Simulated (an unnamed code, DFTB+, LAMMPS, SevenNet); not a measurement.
# hcp Mg, elastic constant C11

Reference value: 63.5 GPa (measured, 0 K, extrapolated to 0 K; zero-point effects included; as tabulated in Ibrahim et al. (2023), arXiv:2305.03577).

### Question
What do Lennard-Jones jacobson2022, GFN1-xTB, SevenNet-l3i5, LDA, PBE, PBEsol, r²SCAN give, and how far is each from the reference?

### Answer

| level (code) | value (GPa) | cell (Å³/atom) | difference (%) |
|---|---|---|---|
| Lennard-Jones jacobson2022 (LAMMPS) | 149 | 22.97 | +135 |
| GFN1-xTB (DFTB+) | 38.2 | 42.47 | -40 |
| SevenNet-l3i5 (SevenNet) | 51.6 | 22.92 | -18.7 |
| LDA (unnamed code) | 70.7 | 21.61 | +11.3 |
| PBE (unnamed code) | 64.3 | 22.95 | +1.3 |
| PBEsol (unnamed code) | 67.0 | 22.51 | +5.5 |
| r²SCAN (unnamed code) | 72.2 | 22.57 | +13.7 |

Leaving aside Lennard-Jones jacobson2022, which can be fitted to such values or carry a doubt: Nearest, and too close to rank with a margin of 5.0 % (twice that across the reference) picked here for doubts on the reference and the settings, and for temperature and zero-point motion: PBE (+1.3 %), PBEsol (+5.5 %). Farthest off: GFN1-xTB (-40 %). Within 20 %: SevenNet-l3i5, LDA, PBE, PBEsol, r²SCAN.

The measured value isn't corrected to a static lattice, so vibrations enter the comparison.  GFN1-xTB: the relaxed volume lies over a fifth from the starting cell. GFN1-xTB: the method was fitted mainly to molecules. Each level is taken at its own relaxed cell. Cutoffs differ between the levels. The unnamed code's density-functional and Hartree–Fock values are scalar-relativistic unless marked +SOC, with PAW data made under PBE.

Empirical potentials (Lennard-Jones jacobson2022) are fitted to chosen data, which need not cover the solid at hand: agreement can be built in, and what lay outside the fit can be far off. Machine-learned potentials (SevenNet-l3i5) are trained on DFT data, which may include these solids.

Differences are worked out from the printed values.

The unnamed code is a first-principles code.
